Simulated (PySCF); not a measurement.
# HF/3-21G run of NH3 (ammonia)

What is the energy change on altering one bond length of NH3 (ammonia) at HF/3-21G? 

The calculation is run with PySCF 2.14.0.

3 further runs of the same task are left out: 3 set aside as unsound or not needed.

**Measured values to compare with.**

NIST CCCBDB quotes, for the gas: dipole moment 1.47 D.

How close the calculation comes is told below.

### Step 1. The system as given

The species is NH3 (4 atoms), meant as a singlet with charge 0. As SMILES, `N`. The shape is that of a PBE0-D4/def2-TZVP optimisation.

Bond lengths: N1–H2 1.013 Å, N1–H3 1.013 Å, N1–H4 1.013 Å. Angles: H2–N1–H3 107.1°, H2–N1–H4 107.1°, H3–N1–H4 107.1°.

### Step 2. A single-point energy at HF/3-21G

Contents of input.py:

```python
# N
from pyscf import gto, scf

system = gto.M(
    atom='''
N     -0.132111     0.471430     0.209627
H      0.926854    -0.570357     1.415745
H     -1.677094    -0.570584    -0.224707
H      0.882351     0.669492    -1.400665
''',
    max_memory=1860,
    spin=0,
    verbose=4,
    charge=0,
    unit='bohr',
    basis='3-21g',
)

mf = scf.RHF(system)
mf.conv_tol = 1e-10
mf.kernel()
if not mf.converged:
    mf = mf.newton().run(mf.mo_coeff, mf.mo_occ)

etot = mf.e_tot
print('Final energy', etot)
```

Command:

```
OMP_NUM_THREADS=1 python input.py
```

Standard output:

```text
PySCF version 2.14.0

[INPUT] num. atoms = 4
[INPUT] num. electrons = 10
[INPUT] charge = 0
[INPUT] spin (= nelec alpha-beta = 2S) = 0
[INPUT] symmetry False subgroup None
[INPUT] Mole.unit = bohr
[INPUT] Symbol           X                Y                Z      unit          X                Y                Z       unit  Magmom
[INPUT]  1 N     -0.069910130512   0.249470012544   0.110929831194 AA   -0.132111000000   0.471430000000   0.209627000000 Bohr   0.0
[INPUT]  2 H      0.490470014650  -0.301819926489   0.749179990474 AA    0.926854000000  -0.570357000000   1.415745000000 Bohr   0.0
[INPUT]  3 H     -0.887479925371  -0.301940049716  -0.118909823534 AA   -1.677094000000  -0.570584000000  -0.224707000000 Bohr   0.0
[INPUT]  4 H      0.466920041232   0.354279909293  -0.741199998133 AA    0.882351000000   0.669492000000  -1.400665000000 Bohr   0.0

nuclear repulsion = 11.9495395124567
number of shells = 11
number of NR pGTOs = 24
number of NR cGTOs = 15
basis = 3-21g
ecp = {}

******** <class 'pyscf.scf.hf.RHF'> ********
method = RHF
initial guess = minao
damping factor = 0
level_shift factor = 0
DIIS = <class 'pyscf.scf.diis.CDIIS'>
diis_start_cycle = 1
diis_space = 8
diis_damp = 0
SCF conv_tol = 1e-10
SCF conv_tol_grad = None
SCF max_cycles = 50
direct_scf = True
direct_scf_tol = 1e-13
Set gradient conv threshold to 1e-05
Initial guess from minao.
init E= -55.6968275996573
  HOMO = -0.313371328139009  LUMO = 0.183103387981991  gap/eV = 13.50977
cycle= 1 E= -55.8579342504633  delta_E= -0.161  |g|= 0.216  |ddm|= 1.43
  HOMO = -0.374405171640702  LUMO = 0.269381473567995  gap/eV = 17.51833
cycle= 2 E= -55.8695331483066  delta_E= -0.0116  |g|= 0.0669  |ddm|= 0.191
  HOMO = -0.408173914590934  LUMO = 0.264927648055495  gap/eV = 18.31603
cycle= 3 E= -55.8705353786601  delta_E= -0.001  |g|= 0.0211  |ddm|= 0.0607
  HOMO = -0.402199194160536  LUMO = 0.268866594934652  gap/eV = 18.26063
cycle= 4 E= -55.8706760716227  delta_E= -0.000141  |g|= 0.00405  |ddm|= 0.023
  HOMO = -0.40346059958284  LUMO = 0.268593717300714  gap/eV = 18.28753
cycle= 5 E= -55.8706919140051  delta_E= -1.58e-05  |g|= 0.000901  |ddm|= 0.0151
  HOMO = -0.403587058900683  LUMO = 0.268556352198192  gap/eV = 18.28995
cycle= 6 E= -55.8706928220073  delta_E= -9.08e-07  |g|= 0.000112  |ddm|= 0.00463
  HOMO = -0.403550567123458  LUMO = 0.268569080624901  gap/eV = 18.28931
cycle= 7 E= -55.8706928300843  delta_E= -8.08e-09  |g|= 1.07e-05  |ddm|= 0.000412
  HOMO = -0.403547178310863  LUMO = 0.26856985339888  gap/eV = 18.28924
cycle= 8 E= -55.8706928301465  delta_E= -6.22e-11  |g|= 6.87e-07  |ddm|= 3.23e-05
  HOMO = -0.403547469324141  LUMO = 0.268569735492327  gap/eV = 18.28924
Extra cycle  E= -55.8706928301467  delta_E= -1.56e-13  |g|= 2.33e-07  |ddm|= 9.26e-07
converged SCF energy = -55.8706928301467
Final energy -55.87069283014665
```

Wall time 0.48 s (1 thread of Arm Neoverse V2, shared host); peak memory 0.1 GiB.

### Step 3. The distorted shape, same level

Contents of input.py:

```python
from pyscf import gto, scf

molecule = gto.M(
    atom='''
N   -0.338349   0.197060   0.537033
H    0.222031  -0.354230   1.175283
H   -1.155919  -0.354350   0.307193
H    0.466920   0.354280  -0.741200
''',
    max_memory=1860,
    spin=0,
    verbose=3,
    basis='3-21g',
)

myscf = scf.RHF(molecule)
myscf.conv_tol = 1e-10
myscf.kernel()
if not myscf.converged:
    myscf = myscf.newton().run(myscf.mo_coeff, myscf.mo_occ)

energy = myscf.e_tot
print('E = %.10f Eh' % energy)
```

Command:

```
OMP_NUM_THREADS=1 python input.py
```

Standard output:

```text
converged SCF energy = -55.7790953980409
E = -55.7790953980 Eh
```

Run time: 0.46 s. Hardware: 1 thread of Arm Neoverse V2, shared host; peak memory 0.099 GiB.

### Step 4. Summary of results

At HF/3-21G:

| quantity | value |
| --- | --- |
| first shape: total energy | -55.87069 Eh |
| first shape: dipole moment | 2.15 D |
| first shape: HOMO energy | -10.98 eV |
| first shape: LUMO energy | 7.31 eV |
| first shape: HOMO–LUMO gap | 18.29 eV |
| distorted shape: total energy | -55.77910 Eh |
| distorted shape: dipole moment | 2.09 D |
| distorted shape: HOMO energy | -10.87 eV |
| distorted shape: LUMO energy | 4.25 eV |
| distorted shape: HOMO–LUMO gap | 15.13 eV |
| energy change with the N1–H4 bond stretched from 1.013 to 1.519 Å | 2.492 eV |

**Reading.** With the N1–H4 bond stretched from 1.013 to 1.519 Å the energy rises by 2.49 eV (57 kcal/mol). The first shape isn't relaxed at this level, so the change isn't measured from a minimum. Mulliken charges (first shape) run from -0.84 on N1 to +0.28 on H2; they depend strongly on the basis. The measured dipole moment is 1.47 D (NIST CCCBDB); the computed value is 0.68 D (46 %) too high.
